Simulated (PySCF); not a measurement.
**PH3: electronic structure in real space, part 1 of 2**

For PH3, the scripts below analyse its density (charges, bond critical points, surface potential), localise its valence orbitals and measure its response to a uniform field.

Method: levels as typed in each script, gas phase, geometry from GFN2-xTB; program: PySCF 2.14.0.

**The experiment to reproduce.**

From “Spectroscopic parameters of phosphine, PH3, in its ground vibrational state”, 2013, arxiv:1305.1138, for the gas of H3P: dipole moment 0.57395 ± 0.00003 D.

The runs below are set against these values where they give the same quantity.

## 1. Where the work starts

SMILES `P`, 4 atoms, charge 0, spin multiplicity 1.

Bond lengths: P1–H2 1.387 Å, P1–H3 1.387 Å, P1–H4 1.387 Å. Angles: H2–P1–H3 92.3°, H2–P1–H4 92.3°, H3–P1–H4 92.3°.

Geometry (Å):

```xyz
4
charge 0, multiplicity 1
P     0.0000    0.0000    0.1280
H    -1.0996    0.3515   -0.6405
H     0.8545    0.7766   -0.6401
H     0.2456   -1.1281   -0.6402
```

## 2. Density, bond paths and surface potential (PBE0/def2-tzvp)

Input file input.py:

```python
import numpy as np
from pyscf import gto, scf, dft
from pyscf.scf import atom_ks, atom_hf
from scipy.linalg import block_diag

def solve(mol, dm0=None, hcore=None):
    mf = (dft.UKS if mol.spin else dft.RKS)(mol, xc='pbe0')
    mf.grids.level = 3
    mf = mf.density_fit(auxbasis='def2-universal-jkfit')
    mf.conv_tol, mf.max_cycle = 1e-8, 80
    if hcore is not None:
        mf.get_hcore = lambda *args: hcore
    mf.kernel(dm0)
    if not mf.converged:
        mf = mf.newton().run(mf.mo_coeff, mf.mo_occ, max_cycle=30)
    assert mf.converged, 'SCF not converged'
    return mf

mol = gto.M(atom='''
P     -0.00003     0.00000     0.12805
H     -1.09956     0.35152    -0.64047
H      0.85446     0.77663    -0.64009
H      0.24560    -1.12815    -0.64021
''', basis='def2-tzvp', charge=0, spin=0, verbose=4)
mf = solve(mol)
mf.analyze()
# spherically averaged free atoms, for the promolecule
atm = atom_ks.get_atm_nrks(mol, xc='pbe0')
pro = block_diag(*[(atm[a[0]][2] * atm[a[0]][3]) @ atm[a[0]][2].T for a in mol._atom])
np.savez('result.npz', e=mf.e_tot, c=mf.mo_coeff, occ=mf.mo_occ, eps=mf.mo_energy, pro=pro, dip=mf.dip_moment(verbose=0), s2=mf.spin_square()[0])
```

Run with:

```bash
OMP_NUM_THREADS=1 python input.py
```

What it wrote:

```text
[ENV] PYSCF_TMPDIR <dir>
[ENV] PYSCF_MAX_MEMORY 1375
[INPUT] verbose = 4
[INPUT] num. atoms = 4
[INPUT] num. electrons = 18
[INPUT] charge = 0
[INPUT] spin (= nelec alpha-beta = 2S) = 0
[INPUT] symmetry False subgroup None
[INPUT] Mole.unit = angstrom
[INPUT] Symbol           X                Y                Z      unit          X                Y                Z       unit  Magmom
[INPUT]  1 P     -0.000030000000   0.000000000000   0.128050000000 AA   -0.000056691784   0.000000000000   0.241979430251 Bohr   0.0
[INPUT]  2 H     -1.099560000000   0.351520000000  -0.640470000000 AA   -2.077867257527   0.664276527307  -1.210312891000 Bohr   0.0
[INPUT]  3 H      0.854460000000   0.776630000000  -0.640090000000 AA    1.614695384396   1.467618000121  -1.209594795073 Bohr   0.0
[INPUT]  4 H      0.245600000000  -1.128150000000  -0.640210000000 AA    0.464116736193  -2.131894527428  -1.209821562208 Bohr   0.0

nuclear repulsion = 17.9648354029813
number of shells = 25
number of NR pGTOs = 87
number of NR cGTOs = 55
basis = def2-tzvp
ecp = {}

******** <class 'pyscf.df.df_jk.DFRKS'> ********
method = DFRKS
initial guess = minao
damping factor = 0
level_shift factor = 0
DIIS = <class 'pyscf.scf.diis.CDIIS'>
diis_start_cycle = 1
diis_space = 8
diis_damp = 0
SCF conv_tol = 1e-08
SCF conv_tol_grad = None
SCF max_cycles = 80
direct_scf = False
XC library pyscf.dft.libxc version 7.0.0
    S. Lehtola, C. Steigemann, M. J.T. Oliveira, and M. A.L. Marques.,  SoftwareX 7, 1–5 (2018)
XC functionals = pbe0
    C. Adamo and V. Barone.,  J. Chem. Phys. 110, 6158 (1999)
    M. Ernzerhof and G. E. Scuseria.,  J. Chem. Phys. 110, 5029 (1999)
radial grids:
    Treutler-Ahlrichs [JCP 102, 346 (1995); DOI:10.1063/1.469408] (M4) radial grids

becke partition: Becke, JCP 88, 2547 (1988); DOI:10.1063/1.454033
pruning grids: <function nwchem_prune at 0x74e34f86b600>
grids dens level: 3
symmetrized grids: False
atomic radii adjust function: <function treutler_atomic_radii_adjust at 0x74e34f86bba0>
small_rho_cutoff = 0
Set gradient conv threshold to 0.0001
Initial guess from minao.
tot grids = 48608
******** <class 'pyscf.df.df.DF'> ********
auxbasis = def2-universal-jkfit
init E= -342.86792886237
  HOMO = -0.304021755393741  LUMO = -0.0065004025566671  gap/eV = 8.09597
cycle= 1 E= -343.011853449584  delta_E= -0.144  |g|= 0.0982  |ddm|= 1.18
  HOMO = -0.274303460386752  LUMO = 0.042146820223131  gap/eV = 8.61105
cycle= 2 E= -343.013616008937  delta_E= -0.00176  |g|= 0.0552  |ddm|= 0.189
  HOMO = -0.292363472998925  LUMO = 0.0317181547800398  gap/eV = 8.81871
cycle= 3 E= -343.014593326922  delta_E= -0.000977  |g|= 0.0178  |ddm|= 0.0837
  HOMO = -0.289792899098217  LUMO = 0.0331932228439561  gap/eV = 8.78890
cycle= 4 E= -343.014647792092  delta_E= -5.45e-05  |g|= 0.00162  |ddm|= 0.0145
  HOMO = -0.2900067049446  LUMO = 0.0331687648768126  gap/eV = 8.79405
cycle= 5 E= -343.01464840234  delta_E= -6.1e-07  |g|= 0.000408  |ddm|= 0.0018
  HOMO = -0.289993908261296  LUMO = 0.0331568483251007  gap/eV = 8.79338
cycle= 6 E= -343.014648456087  delta_E= -5.37e-08  |g|= 4.46e-05  |ddm|= 0.000348
  HOMO = -0.289993752040797  LUMO = 0.0331572641295849  gap/eV = 8.79339
cycle= 7 E= -343.014648456769  delta_E= -6.82e-10  |g|= 1.83e-06  |ddm|= 4.49e-05
  HOMO = -0.289994099844014  LUMO = 0.0331572731917496  gap/eV = 8.79340
Extra cycle  E= -343.01464845677  delta_E= -1.08e-12  |g|= 5.33e-07  |ddm|= 3.59e-06
converged SCF energy = -343.01464845677
**** SCF Summaries ****
Total Energy =                        -343.014648456769976
Nuclear Repulsion Energy =              17.964835402981301
One-electron Energy =                 -509.499361847587807
Two-electron Energy =                  148.519877987836537
Two-electron Coulomb Energy =          172.738786987916740
DFT Exchange-Correlation Energy =      -24.218909000080217
HOMO-LUMO gap [eV] =                     8.793396754569185
**** MO energy ****
MO #1   energy= -77.197661721963   occ= 2
MO #2   energy= -6.59876888371208  occ= 2
MO #3   energy= -4.73401216362119  occ= 2
MO #4   energy= -4.73401209531929  occ= 2
MO #5   energy= -4.73012998848248  occ= 2
MO #6   energy= -0.670092177926433 occ= 2
MO #7   energy= -0.399254783285518 occ= 2
MO #8   energy= -0.399242673443515 occ= 2
MO #9   energy= -0.289994099844014 occ= 2
MO #10  energy= 0.0331572731917496 occ= 0
MO #11  energy= 0.0331666034397996 occ= 0
MO #12  energy= 0.0497407423541638 occ= 0
MO #13  energy= 0.191485236856056  occ= 0
MO #14  energy= 0.191488289324379  occ= 0
MO #15  energy= 0.237428543827185  occ= 0
MO #16  energy= 0.255602921978467  occ= 0
MO #17  energy= 0.255603899776144  occ= 0
MO #18  energy= 0.26015660593075   occ= 0
MO #19  energy= 0.357251659345051  occ= 0
MO #20  energy= 0.357256641550141  occ= 0
MO #21  energy= 0.43636555032694   occ= 0
MO #22  energy= 0.572407772134012  occ= 0
MO #23  energy= 0.605212021989278  occ= 0
MO #24  energy= 0.605230837765528  occ= 0
MO #25  energy= 1.15456904303307   occ= 0
MO #26  energy= 1.17590828845441   occ= 0
MO #27  energy= 1.17590913387053   occ= 0
MO #28  energy= 1.20827443104102   occ= 0
MO #29  energy= 1.20827658906633   occ= 0
MO #30  energy= 1.22980642216381   occ= 0
MO #31  energy= 1.22980708499188   occ= 0
MO #32  energy= 1.23488714468853   occ= 0
MO #33  energy= 1.33477079890874   occ= 0
MO #34  energy= 1.3875902134656    occ= 0
MO #35  energy= 1.4234625810036    occ= 0
MO #36  energy= 1.42347002779955   occ= 0
MO #37  energy= 1.56442553470597   occ= 0
MO #38  energy= 1.65435596751556   occ= 0
MO #39  energy= 1.65436282605068   occ= 0
MO #40  energy= 1.83420154585704   occ= 0
MO #41  energy= 1.83421427992469   occ= 0
MO #42  energy= 1.90777552826215   occ= 0
MO #43  energy= 2.04337950603607   occ= 0
MO #44  energy= 2.21334339819366   occ= 0
MO #45  energy= 2.21337519208224   occ= 0
MO #46  energy= 2.41534741934182   occ= 0
MO #47  energy= 2.62314464962794   occ= 0
MO #48  energy= 2.62315580015276   occ= 0
MO #49  energy= 2.73650302706371   occ= 0
MO #50  energy= 2.78259802563674   occ= 0
MO #51  energy= 2.78263931368836   occ= 0
MO #52  energy= 7.33668800171501   occ= 0
MO #53  energy= 7.35092502148229   occ= 0
MO #54  energy= 7.35094826848031   occ= 0
MO #55  energy= 14.3179396342564   occ= 0
 ** Mulliken pop on meta-lowdin orthogonal AOs  **
 ** Mulliken pop  **
pop of  0 P 1s            1.99997
pop of  0 P 2s            1.99799
pop of  0 P 3s            1.57693
pop of  0 P 4s            0.00446
pop of  0 P 5s            0.00017
pop of  0 P 2px           1.99984
pop of  0 P 2py           1.99984
pop of  0 P 2pz           1.99988
pop of  0 P 3px           0.94399
pop of  0 P 3py           0.94400
pop of  0 P 3pz           1.52278
pop of  0 P 4px           0.01002
pop of  0 P 4py           0.01002
pop of  0 P 4pz           0.00192
pop of  0 P 5px           0.00070
pop of  0 P 5py           0.00070
pop of  0 P 5pz           0.00012
pop of  0 P 6px           0.00007
pop of  0 P 6py           0.00007
pop of  0 P 6pz           0.00024
pop of  0 P 3dxy          0.00308
pop of  0 P 3dyz          0.01015
pop of  0 P 3dz^2         0.00273
pop of  0 P 3dxz          0.01015
pop of  0 P 3dx2-y2       0.00307
pop of  0 P 4dxy          0.00087
pop of  0 P 4dyz          0.00118
pop of  0 P 4dz^2         0.00010
pop of  0 P 4dxz          0.00118
pop of  0 P 4dx2-y2       0.00087
pop of  0 P 4f-3          0.00052
pop of  0 P 4f-2          0.00002
pop of  0 P 4f-1          0.00001
pop of  0 P 4f+0          0.00080
pop of  0 P 4f+1          0.00001
pop of  0 P 4f+2          0.00002
pop of  0 P 4f+3          0.00029
pop of  1 H 1s            0.97175
pop of  1 H 2s            0.00601
pop of  1 H 3s            0.00105
pop of  1 H 2px           0.00256
pop of  1 H 2py           0.00041
pop of  1 H 2pz           0.00197
pop of  2 H 1s            0.97175
pop of  2 H 2s            0.00600
pop of  2 H 3s            0.00105
pop of  2 H 2px           0.00161
pop of  2 H 2py           0.00136
pop of  2 H 2pz           0.00196
pop of  3 H 1s            0.97175
pop of  3 H 2s            0.00601
pop of  3 H 3s            0.00105
pop of  3 H 2px           0.00028
pop of  3 H 2py           0.00269
pop of  3 H 2pz           0.00196
 ** Mulliken atomic charges  **
charge of    0P =     -0.04876
charge of    1H =      0.01625
charge of    2H =      0.01626
charge of    3H =      0.01625
Dipole moment(X, Y, Z, Debye):  0.00009,  0.00000, -0.72667
Spherically averaged atomic KS for {'H', 'P'}

******** <class 'pyscf.scf.atom_ks.AtomSphAverageRKS'> ********
method = AtomSphAverageRKS
initial guess = vsap
damping factor = 0
level_shift factor = 0
diis_start_cycle = 1
diis_space = 12
SCF conv_tol = 1e-09
SCF conv_tol_grad = None
SCF max_cycles = 50
direct_scf = True
direct_scf_tol = 1e-13
XC library pyscf.dft.libxc version 7.0.0
    S. Lehtola, C. Steigemann, M. J.T. Oliveira, and M. A.L. Marques.,  SoftwareX 7, 1–5 (2018)
XC functionals = pbe0
    C. Adamo and V. Barone.,  J. Chem. Phys. 110, 6158 (1999)
    M. Ernzerhof and G. E. Scuseria.,  J. Chem. Phys. 110, 5029 (1999)
radial grids:
    Treutler-Ahlrichs [JCP 102, 346 (1995); DOI:10.1063/1.469408] (M4) radial grids

becke partition: Becke, JCP 88, 2547 (1988); DOI:10.1063/1.454033
pruning grids: <function nwchem_prune at 0x74e34f86b600>
grids dens level: 3
symmetrized grids: False
atomic radii adjust function: <function treutler_atomic_radii_adjust at 0x74e34f86bba0>
User specified grid scheme (100, 434)
small_rho_cutoff = 0
Set gradient conv threshold to 3.16228e-05
tot grids = 24272
init E= -323.030427680019
cycle= 1 E= -323.035000407547  delta_E= -0.00457  |g|=    0  |ddm|= 0.204
cycle= 2 E= -323.035574664616  delta_E= -0.000574  |g|=    0  |ddm|= 0.0954
cycle= 3 E= -323.035782939952  delta_E= -0.000208  |g|=    0  |ddm|= 0.0516
cycle= 4 E= -323.035812869923  delta_E= -2.99e-05  |g|=    0  |ddm|= 0.0247
cycle= 5 E= -323.035824632242  delta_E= -1.18e-05  |g|=    0  |ddm|= 0.0125
cycle= 6 E= -323.035826067261  delta_E= -1.44e-06  |g|=    0  |ddm|= 0.00552
cycle= 7 E= -323.035826632517  delta_E= -5.65e-07  |g|=    0  |ddm|= 0.00276
cycle= 8 E= -323.03582670108  delta_E= -6.86e-08  |g|=    0  |ddm|= 0.00121
cycle= 9 E= -323.035826728084  delta_E= -2.7e-08  |g|=    0  |ddm|= 0.000605
cycle= 10 E= -323.035826731359  delta_E= -3.28e-09  |g|=    0  |ddm|= 0.000265
cycle= 11 E= -323.035826732839  delta_E= -1.48e-09  |g|=    0  |ddm|= 7.99e-05
cycle= 12 E= -323.035826732874  delta_E= -3.55e-11  |g|=    0  |ddm|= 1.04e-05
Extra cycle  E= -323.035826732877  delta_E= -2.67e-12  |g|=    0  |ddm|= 7.82e-06
Atomic HF for atom  P  converged. SCF energy = -323.035826732877

******** <class 'pyscf.scf.atom_ks.AtomSphAverageRKS'> ********
method = AtomSphAverageRKS
initial guess = vsap
damping factor = 0
level_shift factor = 0
diis_start_cycle = 1
diis_space = 12
SCF conv_tol = 1e-09
SCF conv_tol_grad = None
SCF max_cycles = 50
direct_scf = True
direct_scf_tol = 1e-13
XC library pyscf.dft.libxc version 7.0.0
    S. Lehtola, C. Steigemann, M. J.T. Oliveira, and M. A.L. Marques.,  SoftwareX 7, 1–5 (2018)
XC functionals = pbe0
    C. Adamo and V. Barone.,  J. Chem. Phys. 110, 6158 (1999)
    M. Ernzerhof and G. E. Scuseria.,  J. Chem. Phys. 110, 5029 (1999)
radial grids:
    Treutler-Ahlrichs [JCP 102, 346 (1995); DOI:10.1063/1.469408] (M4) radial grids

becke partition: Becke, JCP 88, 2547 (1988); DOI:10.1063/1.454033
pruning grids: <function nwchem_prune at 0x74e34f86b600>
grids dens level: 3
symmetrized grids: False
atomic radii adjust function: <function treutler_atomic_radii_adjust at 0x74e34f86bba0>
User specified grid scheme (100, 434)
small_rho_cutoff = 0
Set gradient conv threshold to 3.16228e-05
tot grids = 26240
init E= 17.5401124012349
cycle= 1 E= 17.5294372319868  delta_E= -0.0107  |g|=    0  |ddm|= 0.281
cycle= 2 E= 17.5293792349782  delta_E= -5.8e-05  |g|=    0  |ddm|= 0.0157
cycle= 3 E= 17.5293787932305  delta_E= -4.42e-07  |g|=    0  |ddm|= 0.00174
cycle= 4 E= 17.529378789959  delta_E= -3.27e-09  |g|=    0  |ddm|= 0.000124
cycle= 5 E= 17.5293787899396  delta_E= -1.94e-11  |g|=    0  |ddm|= 6.32e-06
Extra cycle  E= 17.5293787899346  delta_E= -5.06e-12  |g|=    0  |ddm|= 5.82e-06
Atomic HF for atom  H  converged. SCF energy = 17.5293787899346
```

Wall time 2.5 s (1 thread of AMD EPYC 7R13 (Zen 3), shared host); peak memory 0.22 GiB.

The free atoms at the end serve only for the promolecule density; their printed energies are not used.

## 3. Post-processing

Deformation density: the molecule less spherical free atoms.

P1–H2 and P1–H4: +0.24 e/Å³ at the bond critical point (bond length 1.39 Å, Mayer order 1.0). In all, 0.8 electrons are displaced relative to the promolecule.

Topology of the density (QTAIM).

4 nuclei, 3 bond, 0 ring and 0 cage critical points: 4 − 3 + 0 − 0 = 1, as the Poincaré–Hopf relation requires.

| bond | length (Å) | ρ (a.u.) | ∇²ρ (a.u.) | ε | H (a.u.) |
| --- | --- | --- | --- | --- | --- |
| P1–H2 (×3) | 1.387 | 0.170 | −0.03 | 0.09 | −0.161 |

Shared-shell (covalent): ρ = 0.170, ∇²ρ = −0.03, H = −0.161 a.u.

On the 0.001 a.u. surface of the density.

The lowest local ionisation energy is 8.1 eV, 2.4 Å from P1. Further minima include 9.6 eV, about equally far (1.9 Å) from H2, H3 and H4, over P1 (2.3 Å). For comparison, the highest occupied orbital lies at −7.9 eV.

About 54 Å³; the dipole moment is 0.7 D.

## 4. Localised orbitals (HF/def2-svpd)

Input file input.py:

```python
import numpy as np
from pyscf import gto, scf, dft, lo
from pyscf.data.elements import chemcore

def solve(mol, dm0=None, hcore=None):
    mf = scf.UHF(mol) if mol.spin else scf.RHF(mol)
    mf = mf.density_fit(auxbasis='def2-universal-jkfit')
    mf.conv_tol, mf.max_cycle = 1e-8, 80
    if hcore is not None:
        mf.get_hcore = lambda *args: hcore
    mf.kernel(dm0)
    if not mf.converged:
        mf = mf.newton().run(mf.mo_coeff, mf.mo_occ, max_cycle=30)
    assert mf.converged, 'SCF not converged'
    return mf

mol = gto.M(atom='''
P     -0.00003     0.00000     0.12805
H     -1.09956     0.35152    -0.64047
H      0.85446     0.77663    -0.64009
H      0.24560    -1.12815    -0.64021
''', basis='def2-svpd', charge=0, spin=0, verbose=4)
mf = solve(mol)
occ_all = mf.mo_coeff[:, mf.mo_occ > 0]
occ = occ_all[:, chemcore(mol):]
bo = lo.Boys(mol, occ)
loc = bo.kernel()
for _ in range(5):
    new, stable = bo.stability(return_status=True)
    if stable:
        break
    loc = bo.kernel(new)
fock, s = mf.get_fock(), mf.get_ovlp()
ortho = lo.orth_ao(mol, 'meta_lowdin')
labels = mol.ao_labels(fmt=None)
vir = loc[:, :0]
both = np.hstack([loc, vir])
p = (ortho.T @ s @ both) ** 2
pop = np.array([p[[l[0] == a for l in labels]].sum(0) for a in range(mol.natm)])
spd = np.array([[p[[l[0] == a and l[2][-1] == k for l in labels]].sum(0) for k in 'spd'] for a in range(mol.natm)])
eps = np.einsum('pi,pq,qi->i', both, fock, both)
for i in np.argsort(eps):
    top = np.argsort(-pop[:, i])[:3]
    print('%3d %s %9.4f Eh ' % (i + 1, 'occ' if i < loc.shape[1] else 'vir', eps[i]), '  '.join('%s%d %.3f' % (mol.atom_symbol(a), a + 1, pop[a, i]) for a in top))
np.savez('result.npz', c=both, nocc=loc.shape[1], pop=pop, spd=spd, eps=eps, e=mf.e_tot)
```

Run with:

```bash
OMP_NUM_THREADS=1 python input.py
```

What it wrote:

```text
[ENV] PYSCF_TMPDIR <dir>
[ENV] PYSCF_MAX_MEMORY 1375
[INPUT] verbose = 4
[INPUT] num. atoms = 4
[INPUT] num. electrons = 18
[INPUT] charge = 0
[INPUT] spin (= nelec alpha-beta = 2S) = 0
[INPUT] symmetry False subgroup None
[INPUT] Mole.unit = angstrom
[INPUT] Symbol           X                Y                Z      unit          X                Y                Z       unit  Magmom
[INPUT]  1 P     -0.000030000000   0.000000000000   0.128050000000 AA   -0.000056691784   0.000000000000   0.241979430251 Bohr   0.0
[INPUT]  2 H     -1.099560000000   0.351520000000  -0.640470000000 AA   -2.077867257527   0.664276527307  -1.210312891000 Bohr   0.0
[INPUT]  3 H      0.854460000000   0.776630000000  -0.640090000000 AA    1.614695384396   1.467618000121  -1.209594795073 Bohr   0.0
[INPUT]  4 H      0.245600000000  -1.128150000000  -0.640210000000 AA    0.464116736193  -2.131894527428  -1.209821562208 Bohr   0.0

nuclear repulsion = 17.9648354029813
number of shells = 22
number of NR pGTOs = 72
number of NR cGTOs = 48
basis = def2-svpd
ecp = {}

******** <class 'pyscf.df.df_jk.DFRHF'> ********
method = DFRHF
initial guess = minao
damping factor = 0
level_shift factor = 0
DIIS = <class 'pyscf.scf.diis.CDIIS'>
diis_start_cycle = 1
diis_space = 8
diis_damp = 0
SCF conv_tol = 1e-08
SCF conv_tol_grad = None
SCF max_cycles = 80
direct_scf = False
Set gradient conv threshold to 0.0001
[... 1 set-up line as earlier in the session ...]
******** <class 'pyscf.df.df.DF'> ********
auxbasis = def2-universal-jkfit
init E= -342.13694742899
  HOMO = -0.3044244586952  LUMO = 0.0918266679284039  gap/eV = 10.78254
cycle= 1 E= -342.350916674547  delta_E= -0.214  |g|= 0.15  |ddm|=  1.6
  HOMO = -0.39154573514028  LUMO = 0.109400029308255  gap/eV = 13.63143
cycle= 2 E= -342.363391100926  delta_E= -0.0125  |g|= 0.0443  |ddm|= 0.187
  HOMO = -0.388943911013904  LUMO = 0.11437436444492  gap/eV = 13.69599
cycle= 3 E= -342.36476102219  delta_E= -0.00137  |g|= 0.0129  |ddm|= 0.123
  HOMO = -0.38853440971456  LUMO = 0.114490408096752  gap/eV = 13.68800
cycle= 4 E= -342.364917071079  delta_E= -0.000156  |g|= 0.00249  |ddm|= 0.0376
  HOMO = -0.389084169406259  LUMO = 0.114375104855282  gap/eV = 13.69982
cycle= 5 E= -342.364923488424  delta_E= -6.42e-06  |g|= 0.000348  |ddm|= 0.00979
  HOMO = -0.38899858699376  LUMO = 0.114381987909703  gap/eV = 13.69768
cycle= 6 E= -342.364923587261  delta_E= -9.88e-08  |g|= 7.4e-05  |ddm|= 0.00114
  HOMO = -0.389034850725118  LUMO = 0.114375149521434  gap/eV = 13.69848
cycle= 7 E= -342.364923590934  delta_E= -3.67e-09  |g|= 1.2e-05  |ddm|= 0.000184
  HOMO = -0.389033890260097  LUMO = 0.114375166212563  gap/eV = 13.69846
Extra cycle  E= -342.364923591035  delta_E= -1.02e-10  |g|= 4.12e-06  |ddm|= 3.04e-05
converged SCF energy = -342.364923591035

******** <class 'pyscf.lo.boys.Boys'> ********
conv_tol = 1e-06
conv_tol_grad = None
max_cycle = 100
max_stepsize = 0.05
max_iters = 20
kf_interval = 5
kf_trust_region = 5
ah_start_tol = 1000000000.0
ah_start_cycle = 1
ah_level_shift = 0
ah_conv_tol = 1e-12
ah_lindep = 1e-14
ah_max_cycle = 40
ah_trust_region = 3
init_guess = atomic
algorithm = ciah
Set conv_tol_grad to 0.000316228
Init f(x)= 20.666172208296  |g|= 9.6874
macro= 1  f(x)= 17.349047629575  delta_f= -3.31712  |g|= 1.59718  2 KF 6 Hx
macro= 2  f(x)= 17.295257993021  delta_f= -0.0537896  |g|= 1.59718  1 KF 3 Hx
macro= 3  f(x)= 17.295257078886  delta_f= -9.14135e-07  |g|= 0.0191058  1 KF 3 Hx
macro= 4  f(x)= 17.295257078886  delta_f= -2.84217e-14  |g|= 4.73098e-06  1 KF 1 Hx
macro X = 4  f(x)= 17.295257078886  |g|= 4.73098e-06  8 intor 5 KF 13 Hx

WARN: QR decomposition removed 5 vectors.

stability: lowest eigs of H = [-26.02763584  16.51571752  17.72760518]
Boys wavefunction has an internal instability

******** <class 'pyscf.lo.boys.Boys'> ********
conv_tol = 1e-06
conv_tol_grad = None
max_cycle = 100
max_stepsize = 0.05
max_iters = 20
kf_interval = 5
kf_trust_region = 5
ah_start_tol = 1000000000.0
ah_start_cycle = 1
ah_level_shift = 0
ah_conv_tol = 1e-12
ah_lindep = 1e-14
ah_max_cycle = 40
ah_trust_region = 3
init_guess = atomic
algorithm = ciah
Set conv_tol_grad to 0.000316228
Init f(x)= 14.776631401937  |g|= 6.12301
macro= 1  f(x)= 14.023023103055  delta_f= -0.753608  |g|= 6.12301  1 KF 4 Hx
macro= 2  f(x)= 14.014655607448  delta_f= -0.0083675  |g|= 0.747504  1 KF 3 Hx
macro= 3  f(x)= 14.014655406405  delta_f= -2.01043e-07  |g|= 0.00371529  1 KF 3 Hx
macro= 4  f(x)= 14.014655406405  delta_f= -5.32907e-15  |g|= 7.32639e-08  1 KF 1 Hx
macro X = 4  f(x)= 14.014655406405  |g|= 7.32639e-08  8 intor 4 KF 11 Hx

WARN: QR decomposition removed 5 vectors.

stability: lowest eigs of H = [23.47486192 23.47532684 28.61161387]
Boys wavefunction is stable in the internal stability analysis
  2 occ   -0.6140 Eh  H2 0.510  P1 0.488  H3 0.001
  4 occ   -0.6140 Eh  H4 0.510  P1 0.488  H3 0.001
  3 occ   -0.6140 Eh  H3 0.510  P1 0.488  H4 0.001
  1 occ   -0.4571 Eh  P1 0.996  H3 0.001  H4 0.001
```

It took 0.81 s on 1 thread of AMD EPYC 7R13 (Zen 3), shared host; peak memory 0.2 GiB.

## 5. Post-processing

Foster–Boys orbitals, occupied:

- σ bond H2–P1 (H2 51 %, P1 49 %; −16.7 eV)
- σ bond H4–P1 (H4 51 %, P1 49 %; −16.7 eV)
- σ bond H3–P1 (H3 51 %, P1 49 %; −16.7 eV)
- lone pair on P1 (sp1.2-type) (P1 100 %; −12.4 eV)

(Continued in part 2 of 2.)
